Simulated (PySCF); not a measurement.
# C2H2 (acetylene): CCSD(T)/STO-3G

What is the vertical ionisation energy of C2H2 (acetylene) at CCSD(T)/STO-3G? Input form: a Python script.

The results are computed with PySCF 2.14.0.

9 further runs of the same task are left out: 3 that didn't finish, 6 set aside as unsound or not needed.

**Measured values to compare with.**

From NIST CCCBDB, for the gas: vertical ionisation energy 11.49 eV.

The results are compared with them further down.

### Step 1. The molecule

C2H2: 4 atoms, total charge 0, spin state singlet. As SMILES, `C#C`. The shape is that of a PBE0-D4/def2-TZVP optimisation.

Bond lengths: C1–C2 1.197 Å, C1–H3 1.065 Å, C2–H4 1.065 Å. Angles: C1–C2–H4 180.0°, C2–C1–H3 180.0°.

### Step 2. The energy at CCSD(T)/STO-3G

File input.py:

```python
# C#C
from pyscf import gto, cc

mol = gto.Mole()
mol.atom = '''
C    0.155500  -0.542100   0.200400
C   -0.155500   0.542100  -0.200400
H    0.432200  -1.506500   0.556900
H   -0.432200   1.506500  -0.556900
'''
mol.verbose = 3
mol.max_memory = 1860
mol.spin = 0
mol.basis = 'sto-3g'
mol.build()

mf = mol.RHF()
mf.conv_tol = 1e-10
mf.kernel()
if not mf.converged:
    mf = mf.newton().run(mf.mo_coeff, mf.mo_occ)

mycc = cc.CCSD(mf, frozen=2)
mycc.kernel()
e_t = mycc.ccsd_t()
e_tot = mycc.e_tot + e_t
print('E(%s) = %.9f' % ('CCSD(T)', e_tot))
```

On the command line:

```console
$ OMP_NUM_THREADS=1 python input.py
```

Output:

```text
converged SCF energy = -75.8539485484929
E(CCSD) = -76.02168033810156  E_corr = -0.1677317896086907
CCSD(T) correction = -0.000625937613549098
E(CCSD(T)) = -76.022306276
```

Wall time 0.6 s (1 thread of Arm Neoverse V2, shared host); peak memory 0.12 GiB.

### Step 3. The doublet cation at the same level

File run.py:

```python
from pyscf import gto, scf, cc

system = gto.Mole()
system.atom = [
    ('C', (0.155500, -0.542100, 0.200400)),
    ('C', (-0.155500, 0.542100, -0.200400)),
    ('H', (0.432200, -1.506500, 0.556900)),
    ('H', (-0.432200, 1.506500, -0.556900)),
]
system.spin = 1
system.max_memory = 1860
system.basis = 'sto-3g'
system.verbose = 3
system.charge = 1
system.build()

calc0 = scf.UHF(system)
calc0.conv_tol = 1e-10
calc0.kernel()
if not calc0.converged:
    calc0 = calc0.newton().run(calc0.mo_coeff, calc0.mo_occ)

mycc = cc.CCSD(calc0, frozen=2)
mycc.kernel()
e_t = mycc.ccsd_t()
etot = mycc.e_tot + e_t
print('E(%s) = %.9f' % ('CCSD(T)', etot))
```

On the command line:

```console
$ OMP_NUM_THREADS=1 python run.py
```

Output:

```text
converged SCF energy = -75.5273935877772  <S^2> = 0.75277918  2S+1 = 2.0027772
E(UCCSD) = -75.65272535222205  E_corr = -0.1253317644448266
UCCSD(T) correction = -0.000792880074346091
E(CCSD(T)) = -75.653518232
```

Wall time 0.54 s (1 thread of Arm Neoverse V2, shared host); peak memory 0.1 GiB.

### Step 4. What came out

Level: CCSD(T)/STO-3G, 2 core orbitals frozen.

| quantity | value |
| --- | --- |
| singlet C2H2: total energy | -76.02231 Eh |
| singlet C2H2: dipole moment (Hartree–Fock density) | 0.00 D |
| singlet C2H2: HOMO energy (Hartree–Fock orbitals) | -9.55 eV |
| singlet C2H2: LUMO energy (Hartree–Fock orbitals) | 10.84 eV |
| singlet C2H2: HOMO–LUMO gap (Hartree–Fock orbitals) | 20.39 eV |
| singlet C2H2: correlation energy (2 core orbitals frozen) | -168.4 mEh |
| singlet C2H2: (T) correction | -0.63 mEh |
| singlet C2H2: T1 diagnostic | 0.001 |
| doublet cation: total energy | -75.65352 Eh |
| doublet cation: HOMO energy (Hartree–Fock orbitals) (highest over α and β) | -20.76 eV |
| doublet cation: LUMO energy (Hartree–Fock orbitals) (lowest over α and β) | -8.23 eV |
| doublet cation: correlation energy (2 core orbitals frozen) | -126.1 mEh |
| doublet cation: (T) correction | -0.79 mEh |
| doublet cation: ⟨S²⟩ of the reference determinant | 0.753 |
| doublet cation: T1 diagnostic | 0.002 |
| vertical ionisation energy (to the doublet cation) | 10.035 eV |

**Reading.** The vertical ionisation energy comes to 10.04 eV (968 kJ/mol). The measured vertical value is 11.49 eV (NIST CCCBDB): this level is 1.45 eV (13 %) too low. In a minimal basis such a difference can be off by several eV, whatever the method. The triples (singlet C2H2) make up 0.4 % of the correlation energy. The triples (doublet cation) make up 0.6 % of the correlation energy.
